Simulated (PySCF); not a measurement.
**Nitrosyl chloride (NClO): NMR shifts and electronic excitations in gas and solvents**

Aim: compute the NMR shifts and electronic excitations of Nitrosyl chloride (NClO) (`O=NCl`), and see what a dielectric continuum does where one was used.

Computed with PySCF 2.14.0, with density-fitted response routines of our own, on a single molecule, in the gas phase or a continuum. Atoms count from 0, in the outputs and in this text.

**What was measured.**

From NIST CCCBDB Release 22 (SRD 101), experimental dipoles, for the gas: dipole moment 1.866 D.

The results are compared with them further down.

### Step 1. The starting structure

3 atoms, charge 0, multiplicity 1; geometry from: GFN2-xTB. The atoms were then displaced at random by about 0.01 Å, so the start is not that level's minimum.

Bonds of the start (Å): O0–N1 1.16, N1–Cl2 1.78.

### Step 2. Optimising the geometry at PBE0-D3(BJ)/def2-TZVP

What the job is given:

```
{"job": {"xc": "PBE0", "basis": "def2-TZVP", "d3": "d3bj", "grid": 2, "shake": 0.01, "kind": "geom"}, "charge": 0, "multiplicity": 1}
O     -1.102690    -0.325210     0.001820
N     -0.269360     0.479660    -0.014250
Cl     1.378070    -0.189390    -0.006750
```

Run with:

```bash
OMP_NUM_THREADS=1 python probes_run.py task.json out
```

This one command runs all jobs of the session in turn.

Output:

```text
step   0  E = -589.86430727  max force = 0.040008
step   1  E = -589.86774881  max force = 0.043019
step   2  E = -589.86897397  max force = 0.004158
step   3  E = -589.86904732  max force = 0.002972
step   4  E = -589.86905756  max force = 0.001595
step   5  E = -589.86906674  max force = 0.000305
optimisation converged
```

Run time: 9 s. Hardware: 1 thread of Arm Neoverse V2, shared host; peak memory 0.38 GiB.

The steps of the relaxation:

```
step  energy from step 0 (eV)  largest force component (eV/Å)
   0                   0.0000                          2.0573
   1                  -0.0936                          2.2121
   2                  -0.1270                          0.2138
   3                  -0.1290                          0.1528
   4                  -0.1293                          0.0820
   5                  -0.1295                          0.0157
```

Distances of close pairs at the start and the end, largest changes first:

```
  bond  before (Å)  after (Å)  change (Å)
N1–Cl2       1.778      1.943      +0.165
 O0–N1       1.159      1.126      -0.032
```

The final coordinates are the input of the step that follows.

```
                         at the end point                 value
  point group (found at 0.08 Å tolerance)                    Cs
rotational constants (GHz, main isotopes)  90.026, 5.879, 5.518
                        dipole moment (D)                  1.79
```

### Step 3. Shielding tensors: PBE0/pcSseg-2

What the job is given:

```
{"job": {"kind": "nmr", "xc": "PBE0", "basis": "pcSseg-2"}, "charge": 0, "multiplicity": 1}
O     -0.096213     1.070214     0.433375
N     -0.578395     0.147015     0.004251
Cl     0.681169    -1.259938    -0.454725
```

Method: GIAO PBE0/pcSseg-2 NMR shielding, non-relativistic, gas phase.

Output:

```text
coarse grid: 3776 points
cycle   1  E = -589.7378884828  dE =  4.488e-01  |g| = 7.497e-01  |ddm| = 1.462e+00
cycle   2  E = -588.4978165763  dE =  1.240e+00  |g| = 2.363e+00  |ddm| = 1.696e+00
cycle   3  E = -589.7594473058  dE = -1.262e+00  |g| = 7.669e-01  |ddm| = 1.498e+00
cycle   4  E = -589.8593298709  dE = -9.988e-02  |g| = 2.282e-01  |ddm| = 4.972e-01
cycle   5  E = -589.8717593970  dE = -1.243e-02  |g| = 3.315e-02  |ddm| = 1.300e-01
cycle   6  E = -589.8720837418  dE = -3.243e-04  |g| = 5.957e-03  |ddm| = 2.618e-02
cycle   7  E = -589.8720956692  dE = -1.193e-05  |g| = 1.982e-03  |ddm| = 6.978e-03
cycle   8  E = -589.8720968964  dE = -1.227e-06  |g| = 4.975e-04  |ddm| = 1.876e-03
final grid: 33952 points
cycle   9  E = -589.8747290934  dE = -1.924e-06  |g| = 1.201e-02  |ddm| = 1.265e-02
cycle  10  E = -589.8746050018  dE =  1.241e-04  |g| = 2.869e-02  |ddm| = 1.626e-02
cycle  11  E = -589.8747515940  dE = -1.466e-04  |g| = 1.699e-03  |ddm| = 1.273e-02
cycle  12  E = -589.8747519701  dE = -3.761e-07  |g| = 1.122e-03  |ddm| = 2.015e-03
cycle  13  E = -589.8747522939  dE = -3.238e-07  |g| = 9.785e-05  |ddm| = 9.049e-04
cycle  14  E = -589.8747522965  dE = -2.590e-09  |g| = 1.654e-05  |ddm| = 9.928e-05
cycle  15  E = -589.8747522966  dE = -8.981e-11  |g| = 4.991e-06  |ddm| = 2.047e-05
converged SCF energy = -589.8747522966

GIAO shielding tensors (ppm)
atom      isotropic    diamagn.    paramagn.     s11        s22        s33       span
  0 O     -805.170     393.284   -1198.454  -1890.843   -569.141     44.475   1935.319
  1 N     -447.563     307.472    -755.035   -948.563   -231.528   -162.600    785.963
  2 Cl    -522.189    1146.086   -1668.275  -2018.672   -379.135    831.239   2849.911
```

Wall time 4 s (1 thread of Arm Neoverse V2, shared host); peak memory 0.49 GiB.

Shifts follow as δ = σ(reference) − σ, with reference shieldings (ppm) from runs at the same level and on the same kind of geometry: 15N NH3 263.8, 17O H2O 329.5, 35Cl HCl 946. The references are single molecules in the gas phase, so shifts against H2O, NH3, PH3, H3PO4 or CFCl3 are not on the usual liquid scales and can be off by tens of ppm.

```
atoms           environment  σ (ppm)  δ (ppm)
   O0    oxygen bonded to N   -805.2   1134.7
   N1      nitroso nitrogen   -447.6    711.3
  Cl2  chlorine bonded to N     -522     1468
```

The run also stored atomic charges by several schemes (e):

```
atoms  Mulliken    IAO  Hirshfeld  ESP fit
   O0      0.01  -0.05       0.03     0.07
   N1      0.19   0.23       0.15     0.11
  Cl2     -0.20  -0.19      -0.18    -0.19
```

Mayer bond orders: O0–N1 2.07, N1–Cl2 0.86.

The fields below are evaluated on a grid from the run's orbitals.

Frontier orbitals at PBE0/pcSseg-2, with the share of their density that lies nearest to each atom:

```
orbital  energy (eV)                     lies on
   HOMO        -8.65  Cl2 53 %; N1 24 %; O0 23 %
   LUMO        -3.69   N1 56 %; O0 37 %; Cl2 7 %
```

ELF in a plane through or near 3 of the atoms.

Values, 10 rows by 14 columns:
```
0.00 0.00 0.00 0.00 0.00 0.00 0.00 0.00 0.00 0.00 0.00 0.00 0.00 0.00
0.00 0.00 0.00 0.01 0.03 0.03 0.00 0.00 0.00 0.00 0.00 0.00 0.00 0.00
0.00 0.00 0.04 0.27 0.60 0.60 0.11 0.01 0.32 0.37 0.10 0.00 0.00 0.00
0.00 0.01 0.20 0.63 0.88 0.86 0.32 0.07 0.85 0.86 0.56 0.04 0.00 0.00
0.00 0.05 0.41 0.77 0.33 0.40 0.50 0.32 0.71 0.44 0.87 0.28 0.00 0.00
0.00 0.07 0.50 0.85 0.36 0.37 0.65 0.49 0.82 0.81 0.82 0.30 0.00 0.00
0.00 0.03 0.38 0.79 0.88 0.51 0.46 0.82 0.84 0.27 0.07 0.02 0.00 0.00
0.00 0.00 0.10 0.44 0.58 0.07 0.19 0.94 0.94 0.44 0.01 0.00 0.00 0.00
0.00 0.00 0.00 0.04 0.07 0.01 0.03 0.53 0.67 0.18 0.00 0.00 0.00 0.00
0.00 0.00 0.00 0.00 0.00 0.00 0.00 0.00 0.00 0.00 0.00 0.00 0.00 0.00
```
The map spans 8.2 Å across and 6.2 Å up, centred on the molecule. Atoms in the plane (x, y in Å): O0 (1.1, 0.3), N1 (0.4, -0.5), Cl2 (-1.5, 0.1).

On the surface of density 0.002 e/bohr³ the electrostatic potential runs from -0.67 V near Cl2 to 1.54 V near N1.

### Step 4. Shielding tensors: KT3/pcSseg-2

What the job is given:

```
{"job": {"kind": "nmr", "xc": "KT3", "basis": "pcSseg-2", "pop": false}, "charge": 0, "multiplicity": 1}
O     -0.096213     1.070214     0.433375
N     -0.578395     0.147015     0.004251
Cl     0.681169    -1.259938    -0.454725
```

Level: GIAO KT3/pcSseg-2 NMR shielding, non-relativistic, gas phase.

Output:

```text
coarse grid: 3776 points
cycle   1  E = -594.8677557955  dE =  4.714e-01  |g| = 8.065e-01  |ddm| = 1.496e+00
cycle   2  E = -592.3209406828  dE =  2.547e+00  |g| = 2.864e+00  |ddm| = 2.181e+00
cycle   3  E = -594.5112146849  dE = -2.190e+00  |g| = 1.528e+00  |ddm| = 2.237e+00
cycle   4  E = -594.9855457672  dE = -4.743e-01  |g| = 3.273e-01  |ddm| = 1.036e+00
cycle   5  E = -595.0123186232  dE = -2.677e-02  |g| = 6.146e-02  |ddm| = 2.220e-01
cycle   6  E = -595.0132743623  dE = -9.557e-04  |g| = 2.123e-02  |ddm| = 5.272e-02
cycle   7  E = -595.0133926549  dE = -1.183e-04  |g| = 4.229e-03  |ddm| = 2.044e-02
cycle   8  E = -595.0133961435  dE = -3.489e-06  |g| = 9.298e-04  |ddm| = 3.176e-03
final grid: 33952 points
cycle   9  E = -595.0190854386  dE =  6.285e-06  |g| = 3.757e-02  |ddm| = 5.945e-02
cycle  10  E = -595.0143083097  dE =  4.777e-03  |g| = 1.358e-01  |ddm| = 1.268e-01
cycle  11  E = -595.0193051994  dE = -4.997e-03  |g| = 1.668e-02  |ddm| = 1.143e-01
cycle  12  E = -595.0193637795  dE = -5.858e-05  |g| = 6.039e-03  |ddm| = 8.616e-03
cycle  13  E = -595.0193738106  dE = -1.003e-05  |g| = 9.193e-04  |ddm| = 4.420e-03
cycle  14  E = -595.0193739859  dE = -1.754e-07  |g| = 1.811e-04  |ddm| = 8.020e-04
cycle  15  E = -595.0193739932  dE = -7.240e-09  |g| = 3.808e-05  |ddm| = 1.374e-04
cycle  16  E = -595.0193739934  dE = -2.688e-10  |g| = 7.775e-06  |ddm| = 3.379e-05
converged SCF energy = -595.0193739934

GIAO shielding tensors (ppm)
atom      isotropic    diamagn.    paramagn.     s11        s22        s33       span
  0 O     -621.350     392.377   -1013.727  -1402.264   -499.434     37.649   1439.912
  1 N     -383.192     306.718    -689.910   -753.854   -239.638   -156.082    597.771
  2 Cl    -435.139    1148.126   -1583.265  -1654.511   -288.787    637.881   2292.392
```

Run time: 3.2 s. Hardware: 1 thread of Arm Neoverse V2, shared host; peak memory 0.38 GiB.

Key values: δ O0 946.6, N1 644.2, Cl2 1378 ppm.

### Step 5. Shielding tensors: wB97X-D/pcSseg-2

What the job is given:

```
{"job": {"kind": "nmr", "xc": "wB97X-D", "basis": "pcSseg-2", "pop": false}, "charge": 0, "multiplicity": 1}
O     -0.096213     1.070214     0.433375
N     -0.578395     0.147015     0.004251
Cl     0.681169    -1.259938    -0.454725
```

With the program's defaults for keys left out, this is: GIAO wB97X-D/pcSseg-2 NMR shielding, non-relativistic, gas phase.

Output:

```text
coarse grid: 3776 points
cycle   1  E = -589.9538939781  dE =  3.922e-01  |g| = 8.052e-01  |ddm| = 1.414e+00
cycle   2  E = -589.7251001716  dE =  2.288e-01  |g| = 1.411e+00  |ddm| = 1.126e+00
cycle   3  E = -590.1085573633  dE = -3.835e-01  |g| = 8.331e-02  |ddm| = 6.811e-01
cycle   4  E = -590.1088557845  dE = -2.984e-04  |g| = 7.224e-02  |ddm| = 7.834e-02
cycle   5  E = -590.1099597591  dE = -1.104e-03  |g| = 1.416e-02  |ddm| = 4.414e-02
cycle   6  E = -590.1100529796  dE = -9.322e-05  |g| = 4.106e-03  |ddm| = 1.787e-02
cycle   7  E = -590.1100805859  dE = -2.761e-05  |g| = 1.827e-03  |ddm| = 1.188e-02
cycle   8  E = -590.1100866404  dE = -6.055e-06  |g| = 5.537e-04  |ddm| = 6.426e-03
final grid: 33952 points
cycle   9  E = -590.1151947409  dE = -6.440e-05  |g| = 6.433e-03  |ddm| = 2.381e-02
cycle  10  E = -590.1151878027  dE =  6.938e-06  |g| = 8.712e-03  |ddm| = 1.110e-02
cycle  11  E = -590.1152059419  dE = -1.814e-05  |g| = 5.605e-04  |ddm| = 6.192e-03
cycle  12  E = -590.1152059881  dE = -4.616e-08  |g| = 4.651e-04  |ddm| = 5.307e-04
cycle  13  E = -590.1152060306  dE = -4.249e-08  |g| = 1.937e-04  |ddm| = 2.486e-04
cycle  14  E = -590.1152060464  dE = -1.584e-08  |g| = 4.599e-05  |ddm| = 2.329e-04
cycle  15  E = -590.1152060493  dE = -2.877e-09  |g| = 1.932e-05  |ddm| = 1.088e-04
cycle  16  E = -590.1152060501  dE = -7.924e-10  |g| = 5.248e-06  |ddm| = 7.584e-05
converged SCF energy = -590.1152060501

GIAO shielding tensors (ppm)
atom      isotropic    diamagn.    paramagn.     s11        s22        s33       span
  0 O     -847.404     393.338   -1240.742  -2014.989   -580.084     52.862   2067.851
  1 N     -451.081     307.791    -758.873   -973.799   -220.510   -158.934    814.865
  2 Cl    -519.080    1146.405   -1665.484  -2049.405   -404.070    896.237   2945.642
```

Run time: 2.7 s. Hardware: 1 thread of Arm Neoverse V2, shared host; peak memory 0.5 GiB.

This run: δ O0 1175.6, N1 713.2, Cl2 1460 ppm.

### Step 6. NMR shieldings: B97-2/pcSseg-2

What the job is given:

```
{"job": {"kind": "nmr", "xc": "B97-2", "basis": "pcSseg-2", "pop": false}, "charge": 0, "multiplicity": 1}
O     -0.096213     1.070214     0.433375
N     -0.578395     0.147015     0.004251
Cl     0.681169    -1.259938    -0.454725
```

With the program's defaults for keys left out, this is: GIAO B97-2/pcSseg-2 NMR shielding, non-relativistic, gas phase.

Output:

```text
coarse grid: 3776 points
cycle   1  E = -590.0179782689  dE =  4.542e-01  |g| = 7.655e-01  |ddm| = 1.448e+00
cycle   2  E = -588.5233264548  dE =  1.495e+00  |g| = 2.513e+00  |ddm| = 1.791e+00
cycle   3  E = -589.9983969039  dE = -1.475e+00  |g| = 9.000e-01  |ddm| = 1.639e+00
cycle   4  E = -590.1429396418  dE = -1.445e-01  |g| = 2.373e-01  |ddm| = 5.738e-01
cycle   5  E = -590.1564659243  dE = -1.353e-02  |g| = 3.831e-02  |ddm| = 1.374e-01
cycle   6  E = -590.1568851292  dE = -4.192e-04  |g| = 7.442e-03  |ddm| = 2.894e-02
cycle   7  E = -590.1569014992  dE = -1.637e-05  |g| = 1.964e-03  |ddm| = 7.996e-03
cycle   8  E = -590.1569026133  dE = -1.114e-06  |g| = 4.161e-04  |ddm| = 1.677e-03
final grid: 33952 points
cycle   9  E = -590.1548559159  dE = -1.467e-05  |g| = 9.854e-03  |ddm| = 1.672e-02
cycle  10  E = -590.1547594689  dE =  9.645e-05  |g| = 2.168e-02  |ddm| = 2.053e-02
cycle  11  E = -590.1548694984  dE = -1.100e-04  |g| = 3.536e-03  |ddm| = 1.684e-02
cycle  12  E = -590.1548719137  dE = -2.415e-06  |g| = 9.736e-04  |ddm| = 1.719e-03
cycle  13  E = -590.1548721429  dE = -2.293e-07  |g| = 1.482e-04  |ddm| = 6.795e-04
cycle  14  E = -590.1548721473  dE = -4.414e-09  |g| = 2.167e-05  |ddm| = 1.104e-04
cycle  15  E = -590.1548721474  dE = -1.050e-10  |g| = 6.274e-06  |ddm| = 1.803e-05
converged SCF energy = -590.1548721474

GIAO shielding tensors (ppm)
atom      isotropic    diamagn.    paramagn.     s11        s22        s33       span
  0 O     -765.513     393.760   -1159.272  -1788.926   -553.523     45.911   1834.837
  1 N     -435.471     307.918    -743.389   -911.480   -235.213   -159.720    751.759
  2 Cl    -503.262    1146.693   -1649.955  -1953.230   -361.737    805.180   2758.410
```

Run time: 2 s. Hardware: 1 thread of Arm Neoverse V2, shared host; peak memory 0.5 GiB.

Key values: δ O0 1093.2, N1 697.2, Cl2 1445 ppm.

### Step 7. NMR shieldings: WP04/pcSseg-2 in chloroform

What the job is given:

```
{"job": {"kind": "nmr", "xc": "WP04", "basis": "pcSseg-2", "pop": false, "solvent": "chloroform"}, "charge": 0, "multiplicity": 1}
O     -0.096213     1.070214     0.433375
N     -0.578395     0.147015     0.004251
Cl     0.681169    -1.259938    -0.454725
```

Method: GIAO WP04/pcSseg-2 NMR shielding, non-relativistic, IEF-PCM chloroform.

Output:

```text
coarse grid: 3776 points
cycle   1  E = -596.6704985516  dE =  4.564e-01  |g| = 9.064e-01  |ddm| = 1.450e+00
cycle   2  E = -595.7583600709  dE =  9.121e-01  |g| = 2.246e+00  |ddm| = 1.524e+00
cycle   3  E = -596.7715589044  dE = -1.013e+00  |g| = 5.122e-01  |ddm| = 1.308e+00
cycle   4  E = -596.7987612535  dE = -2.720e-02  |g| = 3.517e-01  |ddm| = 5.501e-01
cycle   5  E = -596.8287134697  dE = -2.995e-02  |g| = 3.562e-02  |ddm| = 2.353e-01
cycle   6  E = -596.8289782062  dE = -2.647e-04  |g| = 8.279e-03  |ddm| = 2.758e-02
cycle   7  E = -596.8289928948  dE = -1.469e-05  |g| = 1.793e-03  |ddm| = 6.531e-03
cycle   8  E = -596.8289935718  dE = -6.770e-07  |g| = 4.104e-04  |ddm| = 1.469e-03
final grid: 33952 points
cycle   9  E = -596.8312376057  dE = -9.414e-06  |g| = 6.987e-03  |ddm| = 1.111e-02
cycle  10  E = -596.8311859924  dE =  5.161e-05  |g| = 1.861e-02  |ddm| = 8.497e-03
cycle  11  E = -596.8312449843  dE = -5.899e-05  |g| = 1.274e-03  |ddm| = 6.747e-03
cycle  12  E = -596.8312450594  dE = -7.509e-08  |g| = 1.129e-03  |ddm| = 1.799e-03
cycle  13  E = -596.8312453991  dE = -3.397e-07  |g| = 7.012e-05  |ddm| = 9.089e-04
cycle  14  E = -596.8312454002  dE = -1.110e-09  |g| = 1.366e-05  |ddm| = 5.814e-05
cycle  15  E = -596.8312454003  dE = -4.650e-11  |g| = 3.190e-06  |ddm| = 9.562e-06
converged SCF energy = -596.8312454003

GIAO shielding tensors (ppm)
atom      isotropic    diamagn.    paramagn.     s11        s22        s33       span
  0 O     -765.682     392.257   -1157.940  -1734.473   -583.876     21.302   1755.775
  1 N     -474.778     308.231    -783.010   -944.828   -288.653   -190.854    753.974
  2 Cl    -570.305    1150.231   -1720.536  -2008.963   -437.421    735.468   2744.431
```

Wall time 2.1 s (1 thread of Arm Neoverse V2, shared host); peak memory 0.5 GiB.

Key values: δ O0 1089.1, N1 724.8, Cl2 1495 ppm.

### Step 8. Shielding tensors: wB97X-D/pcSseg-2 in chloroform

What the job is given:

```
{"job": {"kind": "nmr", "xc": "wB97X-D", "basis": "pcSseg-2", "pop": false, "solvent": "chloroform"}, "charge": 0, "multiplicity": 1}
O     -0.096213     1.070214     0.433375
N     -0.578395     0.147015     0.004251
Cl     0.681169    -1.259938    -0.454725
```

Level: GIAO wB97X-D/pcSseg-2 NMR shielding, non-relativistic, IEF-PCM chloroform.

Output:

```text
coarse grid: 3776 points
cycle   1  E = -589.9704616626  dE =  3.757e-01  |g| = 7.815e-01  |ddm| = 1.414e+00
cycle   2  E = -589.8338359210  dE =  1.366e-01  |g| = 1.253e+00  |ddm| = 9.666e-01
cycle   3  E = -590.1113878816  dE = -2.776e-01  |g| = 8.246e-02  |ddm| = 5.200e-01
cycle   4  E = -590.1120042404  dE = -6.164e-04  |g| = 6.983e-02  |ddm| = 8.090e-02
cycle   5  E = -590.1128858840  dE = -8.816e-04  |g| = 1.179e-02  |ddm| = 4.104e-02
cycle   6  E = -590.1129506388  dE = -6.475e-05  |g| = 3.099e-03  |ddm| = 1.555e-02
cycle   7  E = -590.1129667868  dE = -1.615e-05  |g| = 1.413e-03  |ddm| = 9.797e-03
cycle   8  E = -590.1129699990  dE = -3.212e-06  |g| = 3.880e-04  |ddm| = 4.849e-03
final grid: 33952 points
cycle   9  E = -590.1181043653  dE = -6.659e-05  |g| = 5.983e-03  |ddm| = 2.398e-02
cycle  10  E = -590.1181023746  dE =  1.991e-06  |g| = 7.139e-03  |ddm| = 9.657e-03
cycle  11  E = -590.1181137853  dE = -1.141e-05  |g| = 3.944e-04  |ddm| = 5.020e-03
cycle  12  E = -590.1181138368  dE = -5.147e-08  |g| = 1.345e-04  |ddm| = 4.417e-04
cycle  13  E = -590.1181138498  dE = -1.300e-08  |g| = 1.419e-04  |ddm| = 2.487e-04
cycle  14  E = -590.1181138555  dE = -5.712e-09  |g| = 4.444e-05  |ddm| = 1.164e-04
cycle  15  E = -590.1181138573  dE = -1.837e-09  |g| = 1.413e-05  |ddm| = 9.229e-05
cycle  16  E = -590.1181138577  dE = -3.571e-10  |g| = 4.749e-06  |ddm| = 4.848e-05
converged SCF energy = -590.1181138577

GIAO shielding tensors (ppm)
atom      isotropic    diamagn.    paramagn.     s11        s22        s33       span
  0 O     -804.713     393.192   -1197.906  -1866.712   -583.669     36.241   1902.953
  1 N     -418.044     307.873    -725.916   -890.783   -189.717   -173.630    717.154
  2 Cl    -373.348    1146.737   -1520.085  -1750.675   -300.349    930.980   2681.655
```

It took 2.7 s on 1 thread of Arm Neoverse V2, shared host; peak memory 0.5 GiB.

In short: δ O0 1139.9, N1 682.6, Cl2 1331 ppm.

### Step 9. TDDFT and polarisability: PBE0/aug-cc-pVTZ

What the job is given:

```
{"job": {"kind": "uv", "xc": "PBE0", "basis": "aug-cc-pVTZ", "ip": false, "dynamic": true}, "charge": 0, "multiplicity": 1}
O     -0.096213     1.070214     0.433375
N     -0.578395     0.147015     0.004251
Cl     0.681169    -1.259938    -0.454725
```

With the program's defaults for keys left out, this is: TDDFT PBE0/aug-cc-pVTZ, vertical, gas phase, core orbitals frozen in the response.

Output:

```text
coarse grid: 3776 points
cycle   1  E = -589.7335977813  dE =  4.566e-01  |g| = 7.482e-01  |ddm| = 3.044e+00
cycle   2  E = -588.4662776595  dE =  1.267e+00  |g| = 2.380e+00  |ddm| = 3.452e+00
cycle   3  E = -589.7569495048  dE = -1.291e+00  |g| = 7.630e-01  |ddm| = 2.928e+00
cycle   4  E = -589.8560408352  dE = -9.909e-02  |g| = 2.180e-01  |ddm| = 9.675e-01
cycle   5  E = -589.8674933625  dE = -1.145e-02  |g| = 3.055e-02  |ddm| = 2.307e-01
cycle   6  E = -589.8677625529  dE = -2.692e-04  |g| = 6.892e-03  |ddm| = 4.367e-02
cycle   7  E = -589.8677796528  dE = -1.710e-05  |g| = 2.064e-03  |ddm| = 1.251e-02
cycle   8  E = -589.8677810514  dE = -1.399e-06  |g| = 5.282e-04  |ddm| = 3.278e-03
final grid: 33952 points
cycle   9  E = -589.8719350383  dE =  1.156e-05  |g| = 1.270e-02  |ddm| = 3.312e-02
cycle  10  E = -589.8717850903  dE =  1.499e-04  |g| = 3.155e-02  |ddm| = 4.093e-02
cycle  11  E = -589.8719617604  dE = -1.767e-04  |g| = 1.385e-03  |ddm| = 3.044e-02
cycle  12  E = -589.8719622344  dE = -4.740e-07  |g| = 4.888e-04  |ddm| = 2.357e-03
cycle  13  E = -589.8719622890  dE = -5.465e-08  |g| = 7.664e-05  |ddm| = 6.088e-04
cycle  14  E = -589.8719622906  dE = -1.606e-09  |g| = 1.197e-05  |ddm| = 1.168e-04
cycle  15  E = -589.8719622907  dE = -5.059e-11  |g| = 3.973e-06  |ddm| = 2.728e-05
converged SCF energy = -589.8719622907

Static polarisability (au): isotropic 32.788, principal 22.164 24.907 51.292

Singlet excitations
state   eV       nm        f      main configurations
  1   2.8081    441.5   0.00012   H->L 0.95
  2   3.7288    332.5   0.00002   H-1->L 0.95
  3   4.1014    302.3   0.00073   H-2->L 0.82, H->L+1 0.16
  4   5.1362    241.4   0.00193   H-1->L+1 0.88, H->L+1 0.11
  5   5.2798    234.8   0.00032   H-2->L+1 1.00
  6   6.7460    183.8   0.46760   H->L+1 0.64, H-2->L 0.15, H-1->L+1 0.09
  7   8.3384    148.7   0.04932   H->L+2 0.97
  8   8.8053    140.8   0.08309   H-1->L+2 0.80, H-1->L+3 0.10
  9   8.9646    138.3   0.04439   H->L+3 0.94
 10   8.9726    138.2   0.05554   H-2->L+2 0.89

Triplet excitations (Tamm-Dancoff, eV): 1.9903 3.3603 3.5686 3.5862
```

It took 4.9 s on 1 thread of Arm Neoverse V2, shared host; peak memory 0.45 GiB.

Frontier orbitals and where they lie:

```
orbital      eV                       atoms
 HOMO−3  -15.37  N1 50 %, O0 39 %, Cl2 12 %
 HOMO−2   -9.25   Cl2 86 %, N1 10 %, O0 5 %
 HOMO−1   -9.07    Cl2 86 %, N1 9 %, O0 6 %
   HOMO   -8.66  Cl2 47 %, N1 30 %, O0 23 %
   LUMO   -3.68   N1 52 %, O0 39 %, Cl2 9 %
 LUMO+1   -2.10  Cl2 41 %, N1 38 %, O0 21 %
 LUMO+2    0.83  N1 52 %, O0 24 %, Cl2 24 %
```

With each of the 10 states as a Gaussian band of 0.4 eV half-width at 1/e, the curve within the window shown has maxima at 184 nm (ε 19,000), 140 nm (ε 7,400) L/(mol cm). Beyond the last state computed it falls off for lack of states. The curve at chosen wavelengths:

(nm, ε (L/mol/cm)): (134, 3143), (151, 2391), (168, 1394), (185, 18800), (202, 2005), (219, 32), (236, 84), (254, 59), (271, 19), (288, 24), (305, 30), (322, 21), (339, 10), (356, 4), (373, 2), (390, 2), (407, 3), (424, 4), (441, 5), (459, 5), (476, 4), (493, 3), (510, 2), (527, 1), (544, 1), (561, 1)

Leading natural transition orbitals of singlet state 6: the hole lies on Cl2 35 %; O0 35 %; N1 30 %; the particle on N1 45 %; Cl2 34 %; O0 21 %.

Leading natural transition orbitals of singlet state 1: the hole lies on Cl2 48 %; O0 31 %; N1 21 %; the particle on N1 55 %; O0 37 %; Cl2 7 %.

Ground-state properties from the same run:

```
           property  computed  measured
  dipole moment (D)      1.82      1.87
polarisability (Å³)      4.86         –
 HOMO–LUMO gap (eV)      4.97         –
      −ε(HOMO) (eV)      8.66         –
C6 with itself (au)       405         –
```

Measured: gas; NIST CCCBDB Release 22 (SRD 101), experimental dipoles.

(Part 1 of 2 ends here.)
